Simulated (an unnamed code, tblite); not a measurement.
# The cluster Sn₂O: spin-state energies by level

Aim: set other spin states of the cluster Sn₂O against its singlet, on many levels of theory.

Program: unnamed code, Gaussian basis. Level of theory: as each input shows. These are calculated values, not measurements.

Levels to be run: triplet, relaxed (GFN1-xTB, GFN2-xTB, PBE0-D4/def2-TZVP, PBE-D4/def2-TZVP, r2SCAN-D4/def2-TZVP, HSE06-D4/def2-TZVP, r2SCAN0-D4/def2-TZVP, PBE-QIDH/def2-TZVP, B97M-V/def2-TZVP, revPBE-D4/def2-TZVP, ωB97X-V/def2-TZVP, r2SCANh-D4/def2-TZVP, BHLYP-D4/def2-TZVP, LDA/def2-TZVP, CAM-B3LYP-D4/def2-TZVP, B3LYP-D4/def2-TZVP, B2PLYP/def2-TZVP, CCSD(T)/def2-TZVPP, MP2/def2-TZVP, RPA/def2-TZVP, MP2/def2-QZVPP); quintet, relaxed (GFN1-xTB, GFN2-xTB, PBE0-D4/def2-TZVP, PBE-D4/def2-TZVP, r2SCAN-D4/def2-TZVP, HSE06-D4/def2-TZVP, r2SCAN0-D4/def2-TZVP, PBE-QIDH/def2-TZVP, B97M-V/def2-TZVP, revPBE-D4/def2-TZVP, ωB97X-V/def2-TZVP, r2SCANh-D4/def2-TZVP, BHLYP-D4/def2-TZVP, LDA/def2-TZVP, CAM-B3LYP-D4/def2-TZVP, B3LYP-D4/def2-TZVP, B2PLYP/def2-TZVP, CCSD(T)/def2-TZVPP, MP2/def2-TZVP, RPA/def2-TZVP, MP2/def2-QZVPP); broken-symmetry singlet, at the geometry of the singlet (PBE0-D4/def2-TZVP, PBE-D4/def2-TZVP, r2SCAN-D4/def2-TZVP); the singlet's energies come from earlier runs.

5 further runs of the same task are left out: 1 for a known fault of the program, 1 that didn't finish, 3 set aside as unsound or not needed.

### 1 The relaxed structure

The singlet was relaxed beforehand with PBE-D4/def2-TZVP. At that level it is the lowest of the isomers that a small search found.

3 atoms, charge 0, spin multiplicity 1.

Atoms are counted from 1 here; the program's logs count them from 0.

Bond lengths: Sn1–O3 2.052 Å, Sn2–O3 2.053 Å. Angles: Sn1–O3–Sn2 88.8°.

Sn takes a core potential in the def2 sets. No spin-orbit coupling is included.

### 2 Relaxing the triplet

in.yaml

```yaml
crystal:
  periodic: [false, false, false]
  atoms:
    - {symbol: Sn, position_ang: [-0.989266, 0.282866, 1.114269]}
    - {symbol: Sn, position_ang: [1.298867, -0.724435, -0.298831]}
    - {symbol: O, position_ang: [-0.309611, 0.441569, -0.815439]}
basis:
  gaussian: {orbitals: def2-TZVP}
magnetization: {spin_polarized: true, initial_magnetization: 2}
hamiltonian: {xc: pbe, dispersion: d4}
scf: {lower_state_search: "off"}
output: {orbitals: {seedname: orbitals}}
relax: {f_tol: 0.02, max_steps: 100}
```

Launch:

```sh
$ dft run in.yaml --threads 2 --pin off --events-out ev --progress --plain --max-ram 4352MiB
```

What it wrote, cut to the lines that bear on the results:

```text
Functional definition: PBE
  name "PBE"
  cite "Perdew, Burke & Ernzerhof, Phys. Rev. Lett. 77, 3865 (1996) doi:10.1103/PhysRevLett.77.3865"
  parent pbe
[...]
927 factors; their error is unknown
[...]
mean field -13709.41986136 eV, -503.8118873265 hartree, gradient 7.2e-6 eV, S^2 2.003104; 0 other end points of the search recorded, 0 dependent functions left out
[...]
reference -13709.41990232 eV, -503.8118888317 hartree; 27, 25 occupied and 104, 106 virtual orbitals, 927 factors
relax step   1: F+E_penalty+E_count = -13709.52628099 eV  Δ(F+E_penalty+E_count) = +0.000e0 eV  max|allowed force component| = 5.564e-2 eV/Å  Δτ_max = 0.0000 Å  (20 SCF iters, accepted)
[...]
relax step   3: F+E_penalty+E_count = -13709.52718891 eV  Δ(F+E_penalty+E_count) = -9.079e-4 eV  max|allowed force component| = 3.246e-3 eV/Å  Δτ_max = 0.0097 Å  (24 SCF iters, accepted)
Total energy: -13709.52722992 eV, -503.8158330483 hartree
Atom 0 at    -0.997588     0.287794     1.115240 Å, force    -0.000411     0.000698    -0.001451 eV/Å
Atom 1 at     1.304490    -0.725607    -0.306603 Å, force    -0.002189     0.001918    -0.001795 eV/Å
Atom 2 at    -0.306912     0.437813    -0.808638 Å, force     0.002600    -0.002616     0.003246 eV/Å
Dipole moment:     0.099766    -0.142492     0.263434 e Å
Checks for a lower state left out: stability, starts, cluster_reference, orbital_swaps, neighbouring_geometries, increment
```

It took 4.6 s on 2 threads of Arm Neoverse V2, shared host.

Along the way:

```csv
step,energy from step 1 (eV),largest force component (eV/Å)
1,0.0000,0.0556
2,0.0003,0.1052
3,-0.0009,0.0032
```

Close pairs (by a distance rule), those that changed most:

```csv
bond,before (Å),after (Å),change (Å)
Sn1–Sn2,2.872,2.889,+0.018
Sn2–O3,2.053,2.050,-0.003
Sn1–O3,2.052,2.050,-0.002
```

### 3 Triplet, first pass, PBE0-D4/def2-SVP

start.molden holds the orbitals of an earlier run on this state, given as this run's starting guess.

in.yaml

```yaml
crystal:
  periodic: [false, false, false]
  atoms:
    - {symbol: Sn, position_ang: [-0.997588, 0.287794, 1.115240]}
    - {symbol: Sn, position_ang: [1.304490, -0.725607, -0.306603]}
    - {symbol: O, position_ang: [-0.306912, 0.437813, -0.808638]}
basis:
  gaussian: {orbitals: def2-SVP, initial_orbitals: start.molden}
magnetization: {spin_polarized: true, initial_magnetization: 2}
hamiltonian: {xc: pbe0, dispersion: d4}
output: {orbitals: {seedname: orbitals}}
```

Same command.

What it wrote, cut to the lines that bear on the results:

```text
Functional definition: PBE0
  name "PBE0"
  cite "Adamo & Barone, J. Chem. Phys. 110, 6158 (1999) doi:10.1063/1.478522"
  cite "Perdew, Burke & Ernzerhof, Phys. Rev. Lett. 77, 3865 (1996) doi:10.1103/PhysRevLett.77.3865"
  parent pbe
[...]
812 factors; integrals over basis functions are off by at most 1.4e-4 eV
[...]
mean field -13706.19627439 eV, -503.6934226905 hartree, gradient 1.2e-5 eV, S^2 2.006080; 4 other end points of the search recorded, 0 dependent functions left out
reference -13706.19629771 eV, -503.6934235473 hartree; 27, 25 occupied and 39, 41 virtual orbitals, 812 factors
Total energy: -13706.28579817 eV, -503.6967126287 hartree
```

Wall time 2.7 s (2 threads of Arm Neoverse V2, shared host).

HOMO -4.45 eV, LUMO -3.06 eV (over both spins); ⟨S²⟩ 2.006 (pure: 2.00).

### 4 Triplet, GFN1-xTB

Tight binding, by tblite at 300 K electronic temperature and without a spin-polarisation term:

```python
tblite.interface.Calculator('GFN1-xTB', numbers, positions, charge=0, uhf=2).singlepoint()
```

Energy -261.7288 eV.

### 5 Triplet, GFN2-xTB

Tight binding, by tblite at 300 K electronic temperature and without a spin-polarisation term:

```python
tblite.interface.Calculator('GFN2-xTB', numbers, positions, charge=0, uhf=2).singlepoint()
```

Energy -224.6501 eV.

### 6 Triplet, PBE0-D4/def2-TZVP

Edit in.yaml of step 3 so:

```diff
@@ -7,5 +7,6 @@
 basis:
-  gaussian: {orbitals: def2-SVP, initial_orbitals: start.molden}
+  gaussian: {orbitals: def2-TZVP, initial_orbitals: start.molden}
 magnetization: {spin_polarized: true, initial_magnetization: 2}
 hamiltonian: {xc: pbe0, dispersion: d4}
+scf: {omitted_lower_state_checks: [starts]}
 output: {orbitals: {seedname: orbitals}}
```

Launched as before.

What it wrote, cut to the lines that bear on the results:

```text
Functional definition: PBE0
  name "PBE0"
  cite "Adamo & Barone, J. Chem. Phys. 110, 6158 (1999) doi:10.1063/1.478522"
  cite "Perdew, Burke & Ernzerhof, Phys. Rev. Lett. 77, 3865 (1996) doi:10.1103/PhysRevLett.77.3865"
  parent pbe
[...]
1073 factors; their error is unknown
[...]
mean field -13709.31653298 eV, -503.8080900786 hartree, gradient 1.6e-5 eV, S^2 2.007533; 0 other end points of the search recorded, 0 dependent functions left out
reference -13709.31656426 eV, -503.8080912282 hartree; 27, 25 occupied and 104, 106 virtual orbitals, 1073 factors
Total energy: -13709.40606473 eV, -503.8113803096 hartree
Checks for a lower state left out: starts
```

It took 3.2 s on 2 threads of Arm Neoverse V2, shared host.

From the report: HOMO -4.56 eV, LUMO -3.06 eV (over both spins); ⟨S²⟩ 2.008 (pure: 2.00).

### 7 Triplet, PBE-D4/def2-TZVP

Edit in.yaml of step 6 so:

```diff
@@ -9,3 +9,3 @@
 magnetization: {spin_polarized: true, initial_magnetization: 2}
-hamiltonian: {xc: pbe0, dispersion: d4}
+hamiltonian: {xc: pbe, dispersion: d4}
 scf: {omitted_lower_state_checks: [starts]}
```

Launched as before.

What it wrote, cut to the lines that bear on the results:

```text
Functional definition: PBE
  name "PBE"
  cite "Perdew, Burke & Ernzerhof, Phys. Rev. Lett. 77, 3865 (1996) doi:10.1103/PhysRevLett.77.3865"
  parent pbe
[...]
927 factors; their error is unknown
[...]
mean field -13709.42079220 eV, -503.8119215340 hartree, gradient 1.3e-5 eV, S^2 2.003084; 0 other end points of the search recorded, 0 dependent functions left out
reference -13709.42083321 eV, -503.8119230412 hartree; 27, 25 occupied and 104, 106 virtual orbitals, 927 factors
Total energy: -13709.52722992 eV, -503.8158330482 hartree
Checks for a lower state left out: starts
```

Run time: 2.2 s. Hardware: 2 threads of Arm Neoverse V2, shared host.

From the report: HOMO -3.77 eV, LUMO -3.80 eV (over both spins; with the spin held, an empty level of the minority spin lies below the top filled one); ⟨S²⟩ 2.003 (pure: 2.00).

### 8 Triplet, r2SCAN-D4/def2-TZVP

Edit in.yaml of step 7 so:

```diff
@@ -9,3 +9,3 @@
 magnetization: {spin_polarized: true, initial_magnetization: 2}
-hamiltonian: {xc: pbe, dispersion: d4}
+hamiltonian: {xc: r2scan, dispersion: d4}
 scf: {omitted_lower_state_checks: [starts]}
```

The command is unchanged.

What it wrote, cut to the lines that bear on the results:

```text
Functional definition: r2SCAN
  name "r2SCAN"
  cite "Furness, Kaplan, Ning, Perdew & Sun, J. Phys. Chem. Lett. 11, 8208 (2020) doi:10.1021/acs.jpclett.0c02405"
  cite "Furness, Kaplan, Ning, Perdew & Sun, J. Phys. Chem. Lett. 11, 9248 (2020) doi:10.1021/acs.jpclett.0c03077"
  parent r2scan
[...]
927 factors; their error is unknown
[...]
mean field -13714.78225683 eV, -504.0089517251 hartree, gradient 2.4e-5 eV, S^2 2.011762; 0 other end points of the search recorded, 0 dependent functions left out
reference -13714.78227771 eV, -504.0089524926 hartree; 27, 25 occupied and 104, 106 virtual orbitals, 927 factors
Total energy: -13714.80090107 eV, -504.0096368885 hartree
Checks for a lower state left out: starts
```

It took 4.9 s on 2 threads of Arm Neoverse V2, shared host.

From the report: HOMO -4.04 eV, LUMO -3.55 eV (over both spins); ⟨S²⟩ 2.012 (pure: 2.00).

### 9 Triplet, HSE06-D4/def2-TZVP

Edit in.yaml of step 8 so:

```diff
@@ -9,3 +9,3 @@
 magnetization: {spin_polarized: true, initial_magnetization: 2}
-hamiltonian: {xc: r2scan, dispersion: d4}
+hamiltonian: {xc: hse06, dispersion: d4}
 scf: {omitted_lower_state_checks: [starts]}
```

Launched as before.

What it wrote, cut to the lines that bear on the results:

```text
Functional definition: HSE06
  name "HSE06"
  cite "Heyd, Scuseria & Ernzerhof, J. Chem. Phys. 118, 8207 (2003) doi:10.1063/1.1564060"
  cite "Krukau, Vydrov, Izmaylov & Scuseria, J. Chem. Phys. 125, 224106 (2006) doi:10.1063/1.2404663"
  cite "Heyd & Scuseria, J. Chem. Phys. 120, 7274 (2004) doi:10.1063/1.1668634"
  cite "Ernzerhof & Perdew, J. Chem. Phys. 109, 3313 (1998) doi:10.1063/1.476928"
[...]
1073 factors; their error is unknown
62 factors; integrals over basis functions are off by at most 1.3e-6 eV
[...]
mean field -13709.17486641 eV, -503.8028839281 hartree, gradient 1.2e-5 eV, S^2 2.007345; 0 other end points of the search recorded, 0 dependent functions left out
reference -13709.17490808 eV, -503.8028854596 hartree; 27, 25 occupied and 104, 106 virtual orbitals, 1073 factors
Total energy: -13709.26183850 eV, -503.8060800933 hartree
Checks for a lower state left out: starts
```

Wall time 3.4 s (2 threads of Arm Neoverse V2, shared host).

Report: HOMO -4.19 eV, LUMO -3.42 eV (over both spins); ⟨S²⟩ 2.007 (pure: 2.00).

### 10 Triplet, r2SCAN0-D4/def2-TZVP

Edit in.yaml of step 9 so:

```diff
@@ -9,3 +9,3 @@
 magnetization: {spin_polarized: true, initial_magnetization: 2}
-hamiltonian: {xc: hse06, dispersion: d4}
+hamiltonian: {xc: {name: r2SCAN0}, dispersion: d4}
 scf: {omitted_lower_state_checks: [starts]}
```

Same command.

What it wrote, cut to the lines that bear on the results:

```text
Functional definition: r2SCAN0
  name "r2SCAN0"
  cite "Bursch, Neugebauer, Ehlert & Grimme, J. Chem. Phys. 156, 134105 (2022) doi:10.1063/5.0086040"
  cite "Furness, Kaplan, Ning, Perdew & Sun, J. Phys. Chem. Lett. 11, 8208 (2020) doi:10.1021/acs.jpclett.0c02405"
  cite "Furness, Kaplan, Ning, Perdew & Sun, J. Phys. Chem. Lett. 11, 9248 (2020) doi:10.1021/acs.jpclett.0c03077"
  parent r2scan
[...]
1073 factors; their error is unknown
[...]
mean field -13712.59501776 eV, -503.9285721720 hartree, gradient 2.3e-5 eV, S^2 2.017560; 0 other end points of the search recorded, 0 dependent functions left out
reference -13712.59503383 eV, -503.9285727626 hartree; 27, 25 occupied and 104, 106 virtual orbitals, 1073 factors
Total energy: -13712.62002418 eV, -503.9294911410 hartree
Checks for a lower state left out: starts
```

Wall time 6 s (2 threads of Arm Neoverse V2, shared host).

HOMO -4.76 eV, LUMO -2.88 eV (over both spins); ⟨S²⟩ 2.018 (pure: 2.00).

### 11 Triplet, PBE-QIDH/def2-TZVP

Edit in.yaml of step 10 so:

```diff
@@ -9,4 +9,3 @@
 magnetization: {spin_polarized: true, initial_magnetization: 2}
-hamiltonian: {xc: {name: r2SCAN0}, dispersion: d4}
+hamiltonian: {xc: {name: PBE-QIDH}}
 scf: {omitted_lower_state_checks: [starts]}
-output: {orbitals: {seedname: orbitals}}
```

Same command.

What it wrote, cut to the lines that bear on the results:

```text
Functional definition: PBE-QIDH
  name "PBE-QIDH"
  cite "Brémond, Sancho-García, Pérez-Jiménez & Adamo, J. Chem. Phys. 141, 031101 (2014) doi:10.1063/1.4890314"
  cite "Perdew, Burke & Ernzerhof, Phys. Rev. Lett. 77, 3865 (1996) doi:10.1103/PhysRevLett.77.3865"
[...]
1166 factors; integrals over basis functions are off by at most 7.4e-4 eV
[...]
mean field -13689.37155947 eV, -503.0751258213 hartree, gradient 2.6e-6 eV, S^2 2.026357; 0 other end points of the search recorded, 0 dependent functions left out
9 core orbitals not correlated: weight in the atoms' cores, before any rotation towards them, 1.000 or more for the frozen orbitals, at most 0.000 for the correlated occupied ones
reference -13689.37157240 eV, -503.0751262965 hartree; 18, 16 occupied and 104, 106 virtual orbitals, 1166 factors
second order -25.85857622 eV of doubles, -0.00000000 eV of singles
Total energy: -13697.99109781 eV, -503.3918880126 hartree
Checks for a lower state left out: starts
```

Wall time 7.5 s (2 threads of Arm Neoverse V2, shared host).

From the report: ⟨S²⟩ 2.026 (pure: 2.00).

### 12 Triplet, B97M-V/def2-TZVP

Edit in.yaml of step 11 so:

```diff
@@ -9,3 +9,4 @@
 magnetization: {spin_polarized: true, initial_magnetization: 2}
-hamiltonian: {xc: {name: PBE-QIDH}}
+hamiltonian: {xc: {name: B97M-V}}
 scf: {omitted_lower_state_checks: [starts]}
+output: {orbitals: {seedname: orbitals}}
```

Same command.

What it wrote, cut to the lines that bear on the results:

```text
Functional definition: B97M-V
  name "B97M-V"
  cite "Mardirossian & Head-Gordon, J. Chem. Phys. 142, 074111 (2015) doi:10.1063/1.4907719"
  cite "Becke, J. Chem. Phys. 107, 8554 (1997) doi:10.1063/1.475007"
  cite "Vydrov & Van Voorhis, J. Chem. Phys. 133, 244103 (2010) doi:10.1063/1.3521275"
  # Of w^i u^j: cxij and so on, Table III.
[...]
  gx(w, u) = cx00 + cx01*u + cx02*u^2 + (cx10 + cx11*u)*w
[...]
      + integral(e_c_pw_mod_opposite_spin*gos(b97_w_opposite, b97_u_opposite)) + vv10(b, c)
[...]
927 factors; their error is unknown
[...]
mean field -13710.40203693 eV, -503.8479816127 hartree, gradient 9.8e-6 eV, S^2 2.004260; 0 other end points of the search recorded, 0 dependent functions left out
reference -13710.40209447 eV, -503.8479837275 hartree; 27, 25 occupied and 104, 106 virtual orbitals, 927 factors
Total energy: -13710.40209447 eV, -503.8479837275 hartree
Checks for a lower state left out: starts
```

Run time: 9 s. Hardware: 2 threads of Arm Neoverse V2, shared host.

HOMO -3.75 eV, LUMO -3.79 eV (over both spins; with the spin held, an empty level of the minority spin lies below the top filled one); ⟨S²⟩ 2.004 (pure: 2.00).

### 13 Triplet, revPBE-D4/def2-TZVP

Edit in.yaml of step 12 so:

```diff
@@ -9,3 +9,3 @@
 magnetization: {spin_polarized: true, initial_magnetization: 2}
-hamiltonian: {xc: {name: B97M-V}}
+hamiltonian: {xc: {name: revPBE}, dispersion: d4}
 scf: {omitted_lower_state_checks: [starts]}
```

Same command.

What it wrote, cut to the lines that bear on the results:

```text
Functional definition: revPBE
  name "revPBE"
  cite "Zhang & Yang, Phys. Rev. Lett. 80, 890 (1998) doi:10.1103/PhysRevLett.80.890"
  cite "Perdew, Burke & Ernzerhof, Phys. Rev. Lett. 77, 3865 (1996) doi:10.1103/PhysRevLett.77.3865"
[...]
927 factors; their error is unknown
[...]
mean field -13713.45738569 eV, -503.9602636088 hartree, gradient 1.2e-5 eV, S^2 2.003913; 0 other end points of the search recorded, 0 dependent functions left out
reference -13713.45743648 eV, -503.9602654754 hartree; 27, 25 occupied and 104, 106 virtual orbitals, 927 factors
Total energy: -13713.68099163 eV, -503.9684809755 hartree
Checks for a lower state left out: starts
```

Wall time 2.2 s (2 threads of Arm Neoverse V2, shared host).

From the report: HOMO -3.72 eV, LUMO -3.66 eV (over both spins); ⟨S²⟩ 2.004 (pure: 2.00).

### 14 Triplet, ωB97X-V/def2-TZVP

Edit in.yaml of step 13 so:

```diff
@@ -9,3 +9,3 @@
 magnetization: {spin_polarized: true, initial_magnetization: 2}
-hamiltonian: {xc: {name: revPBE}, dispersion: d4}
+hamiltonian: {xc: {name: wB97X-V}}
 scf: {omitted_lower_state_checks: [starts]}
```

Same command.

What it wrote, cut to the lines that bear on the results:

```text
Functional definition: wB97X-V
  name "wB97X-V"
  cite "Mardirossian & Head-Gordon, Phys. Chem. Chem. Phys. 16, 9904 (2014) doi:10.1039/C3CP54374A"
  cite "Becke, J. Chem. Phys. 107, 8554 (1997) doi:10.1063/1.475007"
  cite "Vydrov & Van Voorhis, J. Chem. Phys. 133, 244103 (2010) doi:10.1063/1.3521275"
[...]
      + integral(e_c_pw_opposite_spin*poly(b97_u_opposite, cos0, cos1)) + vv10(b, c)
[...]
1015 factors; their error is unknown
194 factors; integrals over basis functions are off by at most 7.1e-5 eV
[...]
mean field -13708.83011897 eV, -503.7902146934 hartree, gradient 8.5e-6 eV, S^2 2.011206; 0 other end points of the search recorded, 0 dependent functions left out
reference -13708.83011994 eV, -503.7902147291 hartree; 27, 25 occupied and 104, 106 virtual orbitals, 1015 factors
Total energy: -13708.83011994 eV, -503.7902147291 hartree
Checks for a lower state left out: starts
```

Run time: 23 s. Hardware: 2 threads of Arm Neoverse V2, shared host; peak memory 0.7 GiB.

HOMO -6.11 eV, LUMO -1.35 eV (over both spins); ⟨S²⟩ 2.011 (pure: 2.00).

(Part 1 of 4 ends here.)
